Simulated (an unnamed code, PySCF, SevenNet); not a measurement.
# Zinc-blende GaP, bulk modulus B0

Reference value: 89.6 GPa (measured, 0 K value with the zero-point phonon effect removed; as tabulated in Mejia-Rodriguez and Trickey (2018), arXiv:1807.09216).

```json
[
 {"level (code)": "SevenNet-l3i5", "value (GPa)": "72.5", "cell (Å³/atom)": "20.86"},
 {"level (code)": "LDA (unnamed code)", "value (GPa)": "90.0", "cell (Å³/atom)": "19.59"},
 {"level (code)": "PBE (unnamed code)", "value (GPa)": "76.7", "cell (Å³/atom)": "20.87"},
 {"level (code)": "rVV10 (unnamed code)", "value (GPa)": "[?]", "cell (Å³/atom)": "21.08"},
 {"level (code)": "r²SCAN-D4 (unnamed code)", "value (GPa)": "90.4", "cell (Å³/atom)": "20.01"},
 {"level (code)": "PBE0 (unnamed code)", "value (GPa)": "89.2", "cell (Å³/atom)": "20.35"},
 {"level (code)": "Hartree–Fock (unnamed code)", "value (GPa)": "[?]", "cell (Å³/atom)": "21.35"},
 {"level (code)": "MP2 (PySCF)", "value (GPa)": "90.4 ± 3", "cell (Å³/atom)": "20.71"},
 {"level (code)": "CCSD (PySCF)", "value (GPa)": "[?]", "cell (Å³/atom)": "20.92"}
]
```

### Question
Complete the blanks.

### Answer

- rVV10 (unnamed code), value (GPa): 75.2
- Hartree–Fock (unnamed code), value (GPa): 93.5
- CCSD (PySCF), value (GPa): 87.1 ± 3

Errors against the reference: SevenNet-l3i5 -19.1 %, LDA +0.4 %, PBE -14.4 %, rVV10 -16.1 %, r²SCAN-D4 +0.9 %, PBE0 -0.4 %, Hartree–Fock +4.4 %, MP2 +0.9 %, CCSD -2.8 %.

Once the reference is moved by up to 5.0 % (a margin picked here for doubts on the reference and the settings) and values within 1.7 % count as equal, the nearest can be PBE0 (-0.4 %), LDA (+0.4 %), r²SCAN-D4 (+0.9 %), MP2 (+0.9 %), CCSD (-2.8 %) or Hartree–Fock (+4.4 %). Farthest off among them: SevenNet-l3i5 (-19.1 %).

A ± on a computed value is a rough bar: the spread of its extrapolation, a floor set from checks against published values, or a statistical error. The MP2 and CCSD rows use pseudopotentials and leave the Ga 3d shell out of the correlation; errors from this are not in their bars. Each level is taken at its own relaxed cell. Cutoffs and k meshes differ between the levels. The unnamed code's density-functional and Hartree–Fock values are scalar-relativistic unless marked +SOC, with PAW data made under PBE.

Machine-learned potentials (SevenNet-l3i5) are trained on DFT data: a solid inside that data is no test of them.

Differences are worked out from the printed values.
